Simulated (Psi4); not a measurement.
ClNa, charge -1, doublet, at the geometry of the source list (a state made from the parent by changing its charge; the spin is typed, not shown lowest) (a gas-phase anion, which may not be bound at this level); CAM-B3LYP/6-31G* in Psi4 1.11.

Input for Psi4:
```
memory 2 GB

molecule mol {
-1 2
  Na   -0.689200   -0.608700   -0.647300
  Cl    0.689200    0.608700    0.647300
}

set basis 6-31g*
set reference uks
set d_convergence 1e-4

energy('cam-b3lyp')
print_variables()
```

It wrote (shortened):

```
   => Loading Basis Set <=

    Name: 6-31G*
    Role: ORBITAL
    Keyword: BASIS

         ---------------------------------------------------------
                                   SCF
               by Justin Turney, Rob Parrish, Andy Simmonett
                          and Daniel G. A. Smith
                              UKS Reference
         ---------------------------------------------------------

  ==> Geometry <==

    Molecular point group: c2v
    Full point group: C_inf_v

    Geometry (in Angstrom), charge = -1, multiplicity = 2:

       Center              X                  Y                   Z               Mass
    ------------   -----------------  -----------------  -----------------  -----------------
         NA           0.000000000000     0.000000000000    -1.356920478739    22.989769282000
         CL          -0.000000000000     0.000000000000     0.892087853837    34.968852682000

  Running in c2v symmetry.

  Rotational constants: A = ************  B =      0.24028  C =      0.24028 [cm^-1]
  Rotational constants: A = ************  B =   7203.39326  C =   7203.39326 [MHz]
  Nuclear repulsion =   43.999898516120595

  Charge       = -1
  Multiplicity = 2
  Electrons    = 29
  Nalpha       = 15
  Nbeta        = 14

  ==> Algorithm <==

  SCF Algorithm Type is DF.
  DIIS enabled.
  MOM disabled.
  Fractional occupation disabled.
  Guess Type is SAD.
  Energy threshold   = 1.00e-06
  Density threshold  = 1.00e-04
  Integral threshold = 1.00e-12

  ==> Primary Basis <==

  Basis Set: 6-31G*
    Blend: 6-31G*
    Number of shells: 16
    Number of basis functions: 38
    Number of Cartesian functions: 38
    Spherical Harmonics?: false
    Max angular momentum: 2

  ==> DFT Potential <==

   => LibXC <=

    Version 7.1.2
    S. Lehtola, C. Steigemann, M. J. T. Oliveira, and M. A. L. Marques,  SoftwareX 7, 1–5 (2018) (10.1016/j.softx.2017.11.002)

   => Composite Functional: CAM-B3LYP <=

    CAM-B3LYP Hyb-GGA Exchange-Correlation Functional

    T. Yanai, D. P. Tew, and N. C. Handy,  Chem. Phys. Lett. 393, 51 (2004) (10.1016/j.cplett.2004.06.011)

    Deriv               =              1
    GGA                 =           TRUE
    Meta                =          FALSE

    Exchange Hybrid     =           TRUE
    MP2 Hybrid          =          FALSE

   => Exchange Functionals <=

    0.3500         Becke 88 [omega = 0.3300]
    0.4600   Short-range recipe for B88 functional - erf [omega = 0.3300]

   => Exact (HF) Exchange <=

    0.4600            HF,LR [omega = 0.3300]
    0.1900               HF

   => Correlation Functionals <=

    0.1900   Vosko, Wilk & Nusair (VWN5)
    0.8100   Lee, Yang & Parr

   => LibXC Density Thresholds  <==

    XC_HYB_GGA_XC_CAM_B3LYP:  1.00E-14

   => Molecular Quadrature <=

    Radial Scheme          =       TREUTLER
    Pruning Scheme         =           NONE
    Nuclear Scheme         =       TREUTLER

    Blocking Scheme        =         OCTREE
    BS radius alpha        =              1
    Pruning alpha          =              1
    Radial Points          =             75
    Spherical Points       =            302
    Total Points           =          43513
    Total Blocks           =            437
    Max Points             =            255
    Max Functions          =             37
    Weights Tolerance      =       1.00E-15

   => Loading Basis Set <=

    Name: (6-31G* AUX)
    Role: JKFIT
    Keyword: DF_BASIS_SCF

  ==> Integral Setup <==

  SCF_SUBTYPE=INCORE selected. In-core MEM_DF algorithm will be used.
  Using in-core AOs.

  ==> MemDFJK: Density-Fitted J/K Matrices <==

    J tasked:                   Yes
    K tasked:                   Yes
    wK tasked:                  Yes
    Omega:                3.300E-01
    Algorithm:                 Core
    Schwarz Cutoff:           1E-12
    Mask sparsity (%):       0.6925
    Fitting Condition:        1E-10

   => Auxiliary Basis Set <=

  Basis Set: (6-31G* AUX)
    Blend: CC-PVDZ-JKFIT + DEF2-UNIVERSAL-JKFIT
    Number of shells: 70
    Number of basis functions: 267
    Number of Cartesian functions: 267
    Spherical Harmonics?: false
    Max angular momentum: 4

  Minimum eigenvalue in the overlap matrix is 8.7927215589E-03.
  Reciprocal condition number of the overlap matrix is 1.8566535523E-03.
    Using symmetric orthogonalization.

  ==> Pre-Iterations <==

  SCF Guess: Superposition of Atomic Densities via on-the-fly atomic UHF (no occupation information).

   -------------------------
    Irrep   Nso     Nmo
   -------------------------
     A1        20      20
     A2         2       2
     B1         8       8
     B2         8       8
   -------------------------
    Total      38      38
   -------------------------

  ==> Iterations <==

                           Total Energy        Delta E     RMS |[F,P]|

   @DF-UKS iter SAD:  -622.16581164490185   -6.22166e+02   0.00000e+00
   @DF-UKS iter   1:  -622.46555464067751   -2.99743e-01   1.51162e-02 ADIIS/DIIS
   @DF-UKS iter   2:  -622.49733931619016   -3.17847e-02   1.38394e-02 ADIIS/DIIS
   @DF-UKS iter   3:  -622.55597406852394   -5.86348e-02   7.15461e-04 ADIIS/DIIS
   @DF-UKS iter   4:  -622.55683360810156   -8.59540e-04   2.84953e-04 ADIIS/DIIS
   @DF-UKS iter   5:  -622.55705041261467   -2.16805e-04   1.06349e-04 ADIIS/DIIS
   @DF-UKS iter   6:  -622.55709548717641   -4.50746e-05   1.47793e-05 DIIS
   @DF-UKS iter   7:  -622.55709608867016   -6.01494e-07   3.12825e-06 DIIS
  Energy and wave function converged.

  ==> Post-Iterations <==

   Electrons on quadrature grid:
      Nalpha   =   15.0000007835 ; deviation = 7.835e-07
      Nbeta    =   14.0000007957 ; deviation = 7.957e-07
      Ntotal   =   29.0000015793 ; deviation = 1.579e-06

   @Spin Contamination Metric:   1.296256599E-04
   @S^2 Expected:                7.500000000E-01
   @S^2 Observed:                7.501296257E-01
   @S   Expected:                5.000000000E-01
   @S   Observed:                5.000000000E-01

    Orbital Energies [Eh]
    ---------------------

    Alpha Occupied:

       1A1  -101.351577     2A1   -38.366806     3A1    -9.269001
       4A1    -7.027981     1B2    -7.027277     1B1    -7.027277
       5A1    -2.117485     6A1    -1.047728     2B2    -1.047313
       2B1    -1.047313     7A1    -0.624938     8A1    -0.165006
       3B1    -0.150252     3B2    -0.150252     9A1     0.003689

    Alpha Virtual:

       4B2     0.142876     4B1     0.142876    10A1     0.169130
      11A1     0.221915     5B2     0.306580     5B1     0.306580
      12A1     0.371527     1A2     0.560081    13A1     0.560082
       6B2     0.574358     6B1     0.574358    14A1     0.647076
      15A1     0.668387     7B1     0.756586     7B2     0.756586
      16A1     0.831782    17A1     0.896703    18A1     1.197012
       2A2     1.197014     8B2     1.263828     8B1     1.263828
      19A1     1.384687    20A1     4.575344

    Beta Occupied:

       1A1  -101.351391     2A1   -38.365971     3A1    -9.268803
       4A1    -7.027484     1B2    -7.027153     1B1    -7.027153
       5A1    -2.115915     2B2    -1.046366     2B1    -1.046366
       6A1    -1.046043     7A1    -0.623777     8A1    -0.162270
       3B1    -0.149990     3B2    -0.149990

    Beta Virtual:

       9A1     0.111825     4B1     0.147064     4B2     0.147064
      10A1     0.170146    11A1     0.232217     5B1     0.307329
       5B2     0.307329    12A1     0.376333     1A2     0.556171
      13A1     0.556172     6B1     0.575431     6B2     0.575431
      14A1     0.645611    15A1     0.665869     7B1     0.756758
       7B2     0.756758    16A1     0.830554    17A1     0.897203
      18A1     1.197280     2A2     1.197282     8B2     1.264738
       8B1     1.264738    19A1     1.385171    20A1     4.575761

    Final Occupation by Irrep:
             A1    A2    B1    B2
    DOCC [     8,    0,    3,    3 ]
    SOCC [     1,    0,    0,    0 ]
    NA   [     9,    0,    3,    3 ]
    NB   [     8,    0,    3,    3 ]

  @DF-UKS Final Energy:  -622.55709608867016

   => Energetics <=

    Nuclear Repulsion Energy =             43.9998985161205951
    One-Electron Energy =                -957.7053276980569763
    Two-Electron Energy =                 323.8083923520365488
    DFT Exchange-Correlation Energy =     -32.6600592587702394
    Empirical Dispersion Energy =           0.0000000000000000
    VV10 Nonlocal Energy =                  0.0000000000000000
    Total Energy =                       -622.5570960886700504

  UHF NO Occupations:
  HONO-2 :    3 B2 1.9999963
  HONO-1 :    8 A1 1.9999437
  HONO-0 :    9 A1 1.0000000
  LUNO+0 :   10 A1 0.0000563
  LUNO+1 :    4 B2 0.0000037
  LUNO+2 :    4 B1 0.0000037
  LUNO+3 :   11 A1 0.0000008

Computation Completed

Properties will be evaluated at   0.000000,   0.000000,   0.000000 [a0]

Properties computed using the SCF density matrix

 Multipole Moments:

 ------------------------------------------------------------------------------------
     Multipole            Electronic (a.u.)      Nuclear  (a.u.)        Total (a.u.)
 ------------------------------------------------------------------------------------

 L = 1.  Multiply by 2.5417464519 to convert [e a0] to [Debye]
 Dipole X            :          0.0000000            0.0000000            0.0000000
 Dipole Y            :          0.0000000            0.0000000            0.0000000
 Dipole Z            :          1.0774699            0.4523404            1.5298104
 Magnitude           :                                                    1.5298104

 ------------------------------------------------------------------------------------

  Variable Map:
  ----------------------------------------------------------------------------
  "CURRENT ENERGY"              =>    -622.557096088670
  "CURRENT REFERENCE ENERGY"    =>    -622.557096088670
  "DD SOLVATION ENERGY"         =>       0.000000000000
  "DFT FUNCTIONAL TOTAL ENERGY" =>    -622.557096088670
  "DFT TOTAL ENERGY"            =>    -622.557096088670
  "DFT VV10 ENERGY"             =>       0.000000000000
  "DFT XC ENERGY"               =>     -32.660059258770
  "GRID ELECTRONS ALPHA"        =>      15.000000783546
  "GRID ELECTRONS BETA"         =>      14.000000795728
  "GRID ELECTRONS TOTAL"        =>      29.000001579274
  "NUCLEAR REPULSION ENERGY"    =>      43.999898516121
  "ONE-ELECTRON ENERGY"         =>    -957.705327698057
  "PCM POLARIZATION ENERGY"     =>       0.000000000000
  "PE ENERGY"                   =>       0.000000000000
  "SCF ITERATION ENERGY"        =>    -622.557096088670
  "SCF ITERATIONS"              =>       7.000000000000
  "SCF TOTAL ENERGY"            =>    -622.557096088670
  "TWO-ELECTRON ENERGY"         =>     323.808392352037
  "XC GRID RADIAL POINTS"       =>      75.000000000000
  "XC GRID SPHERICAL POINTS"    =>     302.000000000000
  "XC GRID TOTAL POINTS"        =>   43513.000000000000

  Array Variable Map:
  ----------------------------------------------------------------------------
  "CURRENT DIPOLE"              =>       0.000000000000 ... 1.529810354938 1 by 3
  "SCF DIPOLE"                  =>       0.000000000000 ... 1.529810354938 1 by 3
  "SCF TOTAL ENERGIES"          =>    -622.165811644902 ... -622.557096088670 1 by 8
```
